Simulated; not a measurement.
# MgSiH (quartet): wB97M-V, HSE06, B2PLYP, RPA-PBE over a scan of the angle Mg2–Si1–H3, 6-31G

Aim: run MgSiH (quartet) with these functionals over a scan of the angle Mg2–Si1–H3, and hold them against the top wave-function level at the same points.

Computed with an electronic-structure code, Gaussian basis. Level: 6-31G, all electrons in the functionals, frozen cores in the correlation of double hybrids and RPA.

The runs, in order: wB97M-V, HSE06, B2PLYP, RPA-PBE, at 72.0°; 91.0°; 101.6°; 124.9°; 137.6°; 156.9°; 180.0°.

21 further runs of the same task are left out: 2 for a known fault of the program, 11 that didn't finish, 8 set aside as unsound or not needed. Runs told in other sessions of the task aren't counted.

### Step 1. The geometry

The geometry derives from a PBE0/def2-TZVP stationary point (not a proven minimum). One angle is set to the value named; bond lengths are kept.

3 atoms, charge 0, spin multiplicity 4.

Atoms are counted from 1 here; the program's logs count them from 0.

Bond lengths: Si1–Mg2 2.479 Å, Si1–H3 1.497 Å. Angles: Mg2–Si1–H3 180.0°.

No dispersion term is added; wB97M-V holds VV10 nonlocal correlation. HSE06 is the plane-wave form.

The geometry shown and the zero of energy belong to the point 180.0°. The yardstick, FCI, and other wave-function levels (R restricted, U unrestricted, valence and pair active spaces) come from earlier runs.

### Step 2. wB97M-V, 72.0°

Contents of in.yaml:

```yaml
crystal:
  periodic: [false, false, false]
  atoms:
    - {symbol: Si, position_ang: [-0.935782, 0.000000, 0.646676]}
    - {symbol: Mg, position_ang: [1.069933, 0.000000, -0.810561]}
    - {symbol: H, position_ang: [0.274993, 0.000000, 1.526355]}
basis:
  gaussian: {orbitals: 6-31G}
magnetization: {spin_polarized: true, initial_magnetization: 3}
hamiltonian: {xc: {name: wB97M-V}}
output: {orbitals: {seedname: orbitals}}
```

Started as:

```bash
$ dft run in.yaml --threads 1 --pin off --events-out ev --progress --plain --max-ram 2393MiB
```

The log of the run (excerpt; [...] marks lines left out):

```text
Functional definition: wB97M-V
  name "wB97M-V"
  cite "Mardirossian & Head-Gordon, J. Chem. Phys. 144, 214110 (2016) doi:10.1063/1.4952647"
  cite "Becke, J. Chem. Phys. 107, 8554 (1997) doi:10.1063/1.475007"
  cite "Vydrov & Van Voorhis, J. Chem. Phys. 133, 244103 (2010) doi:10.1063/1.3521275"
  # Of w^i u^j: cxij and so on, Table III.
[...]
  gx(w, u) = 1 - cx + cx01*u + cx10*w
  gss(w, u) = css00 + css04*u^4 + css10*w + css20*w^2 + css43*w^4*u^3
  gos(w, u) = cos00 + cos10*w + (cos20 + cos21*u)*w^2 + (cos60 + cos61*u)*w^6
[...]
      + integral(e_c_pw_mod_opposite_spin*gos(b97_w_opposite, b97_u_opposite)) + vv10(b, c)
304 factors; integrals over basis functions are off by at most 2.0e-4 eV
141 factors; integrals over basis functions are off by at most 4.1e-5 eV
[...]
mean field -13332.04776136 eV, -489.9437184436 hartree, gradient 5.2e-5 eV, S^2 3.752107; 2 other end points of the search recorded, 0 dependent functions left out
reference -13332.04779675 eV, -489.9437197440 hartree; 15, 12 occupied and 13, 16 virtual orbitals, 304 factors
Total energy: -13332.04779675 eV, -489.9437197440 hartree
```

Run time: 7 s. Hardware: 1 thread of Arm Neoverse V2, shared host.

From the report: ⟨S²⟩ of the determinant 3.752 (pure quartet: 3.75).

### Step 3. wB97M-V, 91.0°

Contents of in.yaml:

```yaml
crystal:
  periodic: [false, false, false]
  atoms:
    - {symbol: Si, position_ang: [-0.810735, 0.000000, 0.784712]}
    - {symbol: Mg, position_ang: [0.926960, 0.000000, -0.983579]}
    - {symbol: H, position_ang: [0.238246, 0.000000, 1.852162]}
basis:
  gaussian: {orbitals: 6-31G}
magnetization: {spin_polarized: true, initial_magnetization: 3}
hamiltonian: {xc: {name: wB97M-V}}
output: {orbitals: {seedname: orbitals}}
```

The command is unchanged.

The log of the run (excerpt; [...] marks lines left out):

```text
Functional definition: wB97M-V
  name "wB97M-V"
  cite "Mardirossian & Head-Gordon, J. Chem. Phys. 144, 214110 (2016) doi:10.1063/1.4952647"
  cite "Becke, J. Chem. Phys. 107, 8554 (1997) doi:10.1063/1.475007"
  cite "Vydrov & Van Voorhis, J. Chem. Phys. 133, 244103 (2010) doi:10.1063/1.3521275"
  # Of w^i u^j: cxij and so on, Table III.
[...]
  gx(w, u) = 1 - cx + cx01*u + cx10*w
[...]
304 factors; integrals over basis functions are off by at most 2.0e-4 eV
141 factors; integrals over basis functions are off by at most 5.4e-5 eV
[...]
mean field -13332.33779658 eV, -489.9543770412 hartree, gradient 3.7e-5 eV, S^2 3.752917; 0 other end points of the search recorded, 0 dependent functions left out
reference -13332.33783177 eV, -489.9543783345 hartree; 15, 12 occupied and 13, 16 virtual orbitals, 304 factors
Total energy: -13332.33783177 eV, -489.9543783345 hartree
```

Run time: 7.5 s. Hardware: 1 thread of Arm Neoverse V2, shared host.

From the report: ⟨S²⟩ of the determinant 3.753 (pure quartet: 3.75).

### Step 4. wB97M-V, 101.6°

Contents of in.yaml:

```yaml
crystal:
  periodic: [false, false, false]
  atoms:
    - {symbol: Si, position_ang: [-0.731062, 0.000000, 0.852587]}
    - {symbol: Mg, position_ang: [0.835865, 0.000000, -1.068656]}
    - {symbol: H, position_ang: [0.214833, 0.000000, 2.012369]}
basis:
  gaussian: {orbitals: 6-31G}
magnetization: {spin_polarized: true, initial_magnetization: 3}
hamiltonian: {xc: {name: wB97M-V}}
output: {forces: true, orbitals: {seedname: orbitals}}
```

Same command.

The log of the run:

```text
Functional definition: wB97M-V
  name "wB97M-V"
  cite "Mardirossian & Head-Gordon, J. Chem. Phys. 144, 214110 (2016) doi:10.1063/1.4952647"
  cite "Becke, J. Chem. Phys. 107, 8554 (1997) doi:10.1063/1.475007"
  cite "Vydrov & Van Voorhis, J. Chem. Phys. 133, 244103 (2010) doi:10.1063/1.3521275"
  # Of w^i u^j: cxij and so on, Table III.
  parameter omega = 0.3/bohr
  parameter cx = 0.15
  parameter cx01 = 1.007
  parameter cx10 = 0.259
  parameter css00 = 0.443
  parameter css04 = -1.437
  parameter css10 = -4.535
  parameter css20 = -3.390
  parameter css43 = 4.278
  parameter cos00 = 1.000
  parameter cos10 = 1.358
  parameter cos20 = 2.924
  parameter cos21 = -8.812
  parameter cos60 = -1.390
  parameter cos61 = 9.142
  parameter b = 6.0
  parameter c = 0.01
  gx(w, u) = 1 - cx + cx01*u + cx10*w
  gss(w, u) = css00 + css04*u^4 + css10*w + css20*w^2 + css43*w^4*u^3
  gos(w, u) = cos00 + cos10*w + (cos20 + cos21*u)*w^2 + (cos60 + cos61*u)*w^6
  exchange = spin_sum(e_x_unif_sr(omega)*gx(b97_w, b97_u_x)) + cx*exact_x_sr(omega) + exact_x_lr(omega)
  correlation = spin_sum(e_c_pw_mod_same_spin*gss(b97_w, b97_u_same))
      + integral(e_c_pw_mod_opposite_spin*gos(b97_w_opposite, b97_u_opposite)) + vv10(b, c)
304 factors; integrals over basis functions are off by at most 2.0e-4 eV
141 factors; integrals over basis functions are off by at most 5.6e-5 eV
mean field evaluation 1: about -13331.9390 eV, gradient 5.2e0 eV
mean field evaluation 2: about -13332.3621 eV, gradient 1.9e0 eV
mean field evaluation 4: about -13332.4214 eV, gradient 7.3e-1 eV
mean field evaluation 8: about -13332.5027 eV, gradient 1.3e-1 eV
mean field evaluation 16: about -13332.5042 eV, gradient 9.4e-4 eV
mean field -13332.50417883 eV, -489.9604914762 hartree, gradient 2.6e-5 eV, S^2 3.752920; 0 other end points of the search recorded, 0 dependent functions left out
the calculation of the forces begins
reference -13332.50421394 eV, -489.9604927663 hartree; 15, 12 occupied and 13, 16 virtual orbitals, 304 factors
Total energy: -13332.50421394 eV, -489.9604927663 hartree
Atom 0 at    -0.731062     0.000000     0.852587 Å, force    -0.102536     0.000000    -0.015850 eV/Å
Atom 1 at     0.835865     0.000000    -1.068656 Å, force     0.186062    -0.000000    -0.755720 eV/Å
Atom 2 at     0.214833     0.000000     2.012369 Å, force    -0.083526    -0.000000     0.771570 eV/Å
Dipole moment:     0.285415    -0.000000    -0.308729 e Å
```

Wall time 8 s (1 thread of Arm Neoverse V2, shared host).

From the report: ⟨S²⟩ of the determinant 3.753 (pure quartet: 3.75).

### Step 5. wB97M-V, 124.9°

Contents of in.yaml:

```yaml
crystal:
  periodic: [false, false, false]
  atoms:
    - {symbol: Si, position_ang: [-0.534995, 0.000000, 0.975437]}
    - {symbol: Mg, position_ang: [0.611691, 0.000000, -1.222640]}
    - {symbol: H, position_ang: [0.157216, 0.000000, 2.302334]}
basis:
  gaussian: {orbitals: 6-31G}
magnetization: {spin_polarized: true, initial_magnetization: 3}
hamiltonian: {xc: {name: wB97M-V}}
output: {forces: true, orbitals: {seedname: orbitals}}
```

The command is unchanged.

The log of the run:

```text
Functional definition: wB97M-V
  name "wB97M-V"
  cite "Mardirossian & Head-Gordon, J. Chem. Phys. 144, 214110 (2016) doi:10.1063/1.4952647"
  cite "Becke, J. Chem. Phys. 107, 8554 (1997) doi:10.1063/1.475007"
  cite "Vydrov & Van Voorhis, J. Chem. Phys. 133, 244103 (2010) doi:10.1063/1.3521275"
  # Of w^i u^j: cxij and so on, Table III.
  parameter omega = 0.3/bohr
  parameter cx = 0.15
  parameter cx01 = 1.007
  parameter cx10 = 0.259
  parameter css00 = 0.443
  parameter css04 = -1.437
  parameter css10 = -4.535
  parameter css20 = -3.390
  parameter css43 = 4.278
  parameter cos00 = 1.000
  parameter cos10 = 1.358
  parameter cos20 = 2.924
  parameter cos21 = -8.812
  parameter cos60 = -1.390
  parameter cos61 = 9.142
  parameter b = 6.0
  parameter c = 0.01
  gx(w, u) = 1 - cx + cx01*u + cx10*w
  gss(w, u) = css00 + css04*u^4 + css10*w + css20*w^2 + css43*w^4*u^3
  gos(w, u) = cos00 + cos10*w + (cos20 + cos21*u)*w^2 + (cos60 + cos61*u)*w^6
  exchange = spin_sum(e_x_unif_sr(omega)*gx(b97_w, b97_u_x)) + cx*exact_x_sr(omega) + exact_x_lr(omega)
  correlation = spin_sum(e_c_pw_mod_same_spin*gss(b97_w, b97_u_same))
      + integral(e_c_pw_mod_opposite_spin*gos(b97_w_opposite, b97_u_opposite)) + vv10(b, c)
304 factors; integrals over basis functions are off by at most 2.0e-4 eV
141 factors; integrals over basis functions are off by at most 5.5e-5 eV
mean field evaluation 1: about -13332.1384 eV, gradient 5.3e0 eV
mean field evaluation 2: about -13332.6110 eV, gradient 2.0e0 eV
mean field evaluation 4: about -13332.7052 eV, gradient 2.9e-1 eV
mean field evaluation 8: about -13332.7671 eV, gradient 4.6e-2 eV
mean field evaluation 16: about -13332.7673 eV, gradient 2.3e-4 eV
mean field -13332.76727852 eV, -489.9701602113 hartree, gradient 6.4e-5 eV, S^2 3.753159; 0 other end points of the search recorded, 0 dependent functions left out
the calculation of the forces begins
reference -13332.76731339 eV, -489.9701614928 hartree; 15, 12 occupied and 13, 16 virtual orbitals, 304 factors
Total energy: -13332.76731339 eV, -489.9701614928 hartree
Atom 0 at    -0.534995     0.000000     0.975437 Å, force     0.032993     0.000000     0.115115 eV/Å
Atom 1 at     0.611691     0.000000    -1.222640 Å, force     0.084568    -0.000000    -0.576924 eV/Å
Atom 2 at     0.157216     0.000000     2.302334 Å, force    -0.117561    -0.000000     0.461809 eV/Å
Dipole moment:     0.279255     0.000000    -0.351669 e Å
```

It took 7 s on 1 thread of Arm Neoverse V2, shared host.

From the report: ⟨S²⟩ of the determinant 3.753 (pure quartet: 3.75).

### Step 6. wB97M-V, 137.6°

Contents of in.yaml:

```yaml
crystal:
  periodic: [false, false, false]
  atoms:
    - {symbol: Si, position_ang: [-0.418288, 0.000000, 1.025734]}
    - {symbol: Mg, position_ang: [0.478252, 0.000000, -1.285683]}
    - {symbol: H, position_ang: [0.122920, 0.000000, 2.421050]}
basis:
  gaussian: {orbitals: 6-31G}
magnetization: {spin_polarized: true, initial_magnetization: 3}
hamiltonian: {xc: {name: wB97M-V}}
output: {forces: true, orbitals: {seedname: orbitals}}
```

Launched as before.

The log of the run:

```text
Functional definition: wB97M-V
  name "wB97M-V"
  cite "Mardirossian & Head-Gordon, J. Chem. Phys. 144, 214110 (2016) doi:10.1063/1.4952647"
  cite "Becke, J. Chem. Phys. 107, 8554 (1997) doi:10.1063/1.475007"
  cite "Vydrov & Van Voorhis, J. Chem. Phys. 133, 244103 (2010) doi:10.1063/1.3521275"
  # Of w^i u^j: cxij and so on, Table III.
  parameter omega = 0.3/bohr
  parameter cx = 0.15
  parameter cx01 = 1.007
  parameter cx10 = 0.259
  parameter css00 = 0.443
  parameter css04 = -1.437
  parameter css10 = -4.535
  parameter css20 = -3.390
  parameter css43 = 4.278
  parameter cos00 = 1.000
  parameter cos10 = 1.358
  parameter cos20 = 2.924
  parameter cos21 = -8.812
  parameter cos60 = -1.390
  parameter cos61 = 9.142
  parameter b = 6.0
  parameter c = 0.01
  gx(w, u) = 1 - cx + cx01*u + cx10*w
  gss(w, u) = css00 + css04*u^4 + css10*w + css20*w^2 + css43*w^4*u^3
  gos(w, u) = cos00 + cos10*w + (cos20 + cos21*u)*w^2 + (cos60 + cos61*u)*w^6
  exchange = spin_sum(e_x_unif_sr(omega)*gx(b97_w, b97_u_x)) + cx*exact_x_sr(omega) + exact_x_lr(omega)
  correlation = spin_sum(e_c_pw_mod_same_spin*gss(b97_w, b97_u_same))
      + integral(e_c_pw_mod_opposite_spin*gos(b97_w_opposite, b97_u_opposite)) + vv10(b, c)
304 factors; integrals over basis functions are off by at most 2.0e-4 eV
141 factors; integrals over basis functions are off by at most 5.4e-5 eV
mean field evaluation 1: about -13332.1688 eV, gradient 5.5e0 eV
mean field evaluation 2: about -13332.6870 eV, gradient 2.1e0 eV
mean field evaluation 4: about -13332.7933 eV, gradient 3.1e-1 eV
mean field evaluation 8: about -13332.8550 eV, gradient 4.5e-2 eV
mean field evaluation 16: about -13332.8551 eV, gradient 2.4e-4 eV
mean field -13332.85513123 eV, -489.9733887388 hartree, gradient 6.5e-5 eV, S^2 3.753437; 0 other end points of the search recorded, 0 dependent functions left out
the calculation of the forces begins
reference -13332.85516595 eV, -489.9733900147 hartree; 15, 12 occupied and 13, 16 virtual orbitals, 304 factors
Total energy: -13332.85516595 eV, -489.9733900147 hartree
Atom 0 at    -0.418288     0.000000     1.025734 Å, force     0.065251     0.000000     0.096101 eV/Å
Atom 1 at     0.478252     0.000000    -1.285683 Å, force     0.031872    -0.000000    -0.442364 eV/Å
Atom 2 at     0.122920     0.000000     2.421050 Å, force    -0.097123    -0.000000     0.346263 eV/Å
Dipole moment:     0.259935    -0.000000    -0.398302 e Å
```

It took 7.5 s on 1 thread of Arm Neoverse V2, shared host.

From the report: ⟨S²⟩ of the determinant 3.753 (pure quartet: 3.75).

### Step 7. wB97M-V, 156.9°

Contents of in.yaml:

```yaml
crystal:
  periodic: [false, false, false]
  atoms:
    - {symbol: Si, position_ang: [-0.265349, 0.000000, 0.320901]}
    - {symbol: Mg, position_ang: [0.231044, 0.000000, -2.108096]}
    - {symbol: H, position_ang: [0.034305, 0.000000, 1.787195]}
basis:
  gaussian: {orbitals: 6-31G}
magnetization: {spin_polarized: true, initial_magnetization: 3}
hamiltonian: {xc: {name: wB97M-V}}
output: {orbitals: {seedname: orbitals}}
```

Launched as before.

The log of the run (excerpt; [...] marks lines left out):

```text
Functional definition: wB97M-V
  name "wB97M-V"
  cite "Mardirossian & Head-Gordon, J. Chem. Phys. 144, 214110 (2016) doi:10.1063/1.4952647"
  cite "Becke, J. Chem. Phys. 107, 8554 (1997) doi:10.1063/1.475007"
  cite "Vydrov & Van Voorhis, J. Chem. Phys. 133, 244103 (2010) doi:10.1063/1.3521275"
  # Of w^i u^j: cxij and so on, Table III.
[...]
  gx(w, u) = 1 - cx + cx01*u + cx10*w
[...]
304 factors; integrals over basis functions are off by at most 2.0e-4 eV
141 factors; integrals over basis functions are off by at most 5.2e-5 eV
[...]
mean field -13332.93350837 eV, -489.9762690456 hartree, gradient 5.4e-5 eV, S^2 3.753823; 0 other end points of the search recorded, 0 dependent functions left out
reference -13332.93354330 eV, -489.9762703294 hartree; 15, 12 occupied and 13, 16 virtual orbitals, 304 factors
Total energy: -13332.93354330 eV, -489.9762703294 hartree
```

Run time: 7 s. Hardware: 1 thread of Arm Neoverse V2, shared host.

From the report: ⟨S²⟩ of the determinant 3.754 (pure quartet: 3.75).

### Step 8. wB97M-V, 180.0°

Contents of in.yaml:

```yaml
crystal:
  periodic: [false, false, false]
  atoms:
    - {symbol: Si, position_ang: [0.000000, 0.000000, 0.327533]}
    - {symbol: Mg, position_ang: [0.000000, 0.000000, -2.151667]}
    - {symbol: H, position_ang: [0.000000, 0.000000, 1.824133]}
basis:
  gaussian: {orbitals: 6-31G}
magnetization: {spin_polarized: true, initial_magnetization: 3}
hamiltonian: {xc: {name: wB97M-V}}
output: {orbitals: {seedname: orbitals}}
```

The command is unchanged.

The log of the run (excerpt; [...] marks lines left out):

```text
Functional definition: wB97M-V
  name "wB97M-V"
  cite "Mardirossian & Head-Gordon, J. Chem. Phys. 144, 214110 (2016) doi:10.1063/1.4952647"
  cite "Becke, J. Chem. Phys. 107, 8554 (1997) doi:10.1063/1.475007"
  cite "Vydrov & Van Voorhis, J. Chem. Phys. 133, 244103 (2010) doi:10.1063/1.3521275"
  # Of w^i u^j: cxij and so on, Table III.
[...]
  gx(w, u) = 1 - cx + cx01*u + cx10*w
[...]
304 factors; integrals over basis functions are off by at most 1.9e-4 eV
141 factors; integrals over basis functions are off by at most 5.3e-5 eV
[...]
mean field -13332.96367233 eV, -489.9773775508 hartree, gradient 2.5e-5 eV, S^2 3.754015; 0 other end points of the search recorded, 0 dependent functions left out
reference -13332.96370726 eV, -489.9773788346 hartree; 15, 12 occupied and 13, 16 virtual orbitals, 304 factors
Total energy: -13332.96370726 eV, -489.9773788346 hartree
```

It took 6.5 s on 1 thread of Arm Neoverse V2, shared host.

From the report: ⟨S²⟩ of the determinant 3.754 (pure quartet: 3.75).

### Step 9. HSE06, 72.0°

Contents of in.yaml:

```yaml
crystal:
  periodic: [false, false, false]
  atoms:
    - {symbol: Si, position_ang: [-0.935782, 0.000000, 0.646676]}
    - {symbol: Mg, position_ang: [1.069933, 0.000000, -0.810561]}
    - {symbol: H, position_ang: [0.274993, 0.000000, 1.526355]}
basis:
  gaussian: {orbitals: 6-31G}
magnetization: {spin_polarized: true, initial_magnetization: 3}
hamiltonian: {xc: {name: HSE06}}
```

Same command.

The log of the run (excerpt; [...] marks lines left out):

```text
Functional definition: HSE06
  name "HSE06"
  cite "Heyd, Scuseria & Ernzerhof, J. Chem. Phys. 118, 8207 (2003) doi:10.1063/1.1564060"
  cite "Krukau, Vydrov, Izmaylov & Scuseria, J. Chem. Phys. 125, 224106 (2006) doi:10.1063/1.2404663"
  cite "Heyd & Scuseria, J. Chem. Phys. 120, 7274 (2004) doi:10.1063/1.1668634"
  cite "Ernzerhof & Perdew, J. Chem. Phys. 109, 3313 (1998) doi:10.1063/1.476928"
[...]
304 factors; integrals over basis functions are off by at most 2.0e-4 eV
61 factors; integrals over basis functions are off by at most 2.8e-6 eV
[...]
mean field -13326.87943885 eV, -489.7537860945 hartree, gradient 3.7e-5 eV, S^2 3.753399; 2 other end points of the search recorded, 0 dependent functions left out
reference -13326.87947632 eV, -489.7537874715 hartree; 15, 12 occupied and 13, 16 virtual orbitals, 304 factors
Total energy: -13326.87947632 eV, -489.7537874715 hartree
```

Wall time 1.9 s (1 thread of Arm Neoverse V2, shared host).

From the report: ⟨S²⟩ of the determinant 3.753 (pure quartet: 3.75).

### Step 10. HSE06, 91.0°

Contents of in.yaml:

```yaml
crystal:
  periodic: [false, false, false]
  atoms:
    - {symbol: Si, position_ang: [-0.810735, 0.000000, 0.784712]}
    - {symbol: Mg, position_ang: [0.926960, 0.000000, -0.983579]}
    - {symbol: H, position_ang: [0.238246, 0.000000, 1.852162]}
basis:
  gaussian: {orbitals: 6-31G}
magnetization: {spin_polarized: true, initial_magnetization: 3}
hamiltonian: {xc: {name: HSE06}}
```

Same command.

The log of the run (excerpt; [...] marks lines left out):

```text
Functional definition: HSE06
  name "HSE06"
  cite "Heyd, Scuseria & Ernzerhof, J. Chem. Phys. 118, 8207 (2003) doi:10.1063/1.1564060"
  cite "Krukau, Vydrov, Izmaylov & Scuseria, J. Chem. Phys. 125, 224106 (2006) doi:10.1063/1.2404663"
  cite "Heyd & Scuseria, J. Chem. Phys. 120, 7274 (2004) doi:10.1063/1.1668634"
  cite "Ernzerhof & Perdew, J. Chem. Phys. 109, 3313 (1998) doi:10.1063/1.476928"
[...]
304 factors; integrals over basis functions are off by at most 2.0e-4 eV
61 factors; integrals over basis functions are off by at most 2.8e-6 eV
[...]
mean field -13327.15976915 eV, -489.7640880427 hartree, gradient 6.5e-5 eV, S^2 3.754059; 0 other end points of the search recorded, 0 dependent functions left out
reference -13327.15980610 eV, -489.7640894010 hartree; 15, 12 occupied and 13, 16 virtual orbitals, 304 factors
Total energy: -13327.15980610 eV, -489.7640894010 hartree
```

Wall time 1.5 s (1 thread of Arm Neoverse V2, shared host).

From the report: ⟨S²⟩ of the determinant 3.754 (pure quartet: 3.75).

### Step 11. HSE06, 101.6°

Contents of in.yaml:

```yaml
crystal:
  periodic: [false, false, false]
  atoms:
    - {symbol: Si, position_ang: [-0.731062, 0.000000, 0.852587]}
    - {symbol: Mg, position_ang: [0.835865, 0.000000, -1.068656]}
    - {symbol: H, position_ang: [0.214833, 0.000000, 2.012369]}
basis:
  gaussian: {orbitals: 6-31G}
magnetization: {spin_polarized: true, initial_magnetization: 3}
hamiltonian: {xc: {name: HSE06}}
```

Launched as before.

The log of the run (excerpt; [...] marks lines left out):

```text
Functional definition: HSE06
  name "HSE06"
  cite "Heyd, Scuseria & Ernzerhof, J. Chem. Phys. 118, 8207 (2003) doi:10.1063/1.1564060"
  cite "Krukau, Vydrov, Izmaylov & Scuseria, J. Chem. Phys. 125, 224106 (2006) doi:10.1063/1.2404663"
  cite "Heyd & Scuseria, J. Chem. Phys. 120, 7274 (2004) doi:10.1063/1.1668634"
  cite "Ernzerhof & Perdew, J. Chem. Phys. 109, 3313 (1998) doi:10.1063/1.476928"
[...]
304 factors; integrals over basis functions are off by at most 2.0e-4 eV
61 factors; integrals over basis functions are off by at most 2.7e-6 eV
[...]
mean field -13327.32172701 eV, -489.7700398845 hartree, gradient 3.7e-5 eV, S^2 3.754308; 0 other end points of the search recorded, 0 dependent functions left out
reference -13327.32176390 eV, -489.7700412403 hartree; 15, 12 occupied and 13, 16 virtual orbitals, 304 factors
Total energy: -13327.32176390 eV, -489.7700412403 hartree
```

Run time: 1.6 s. Hardware: 1 thread of Arm Neoverse V2, shared host.

From the report: ⟨S²⟩ of the determinant 3.754 (pure quartet: 3.75).

(Continued in part 2 of 3.)
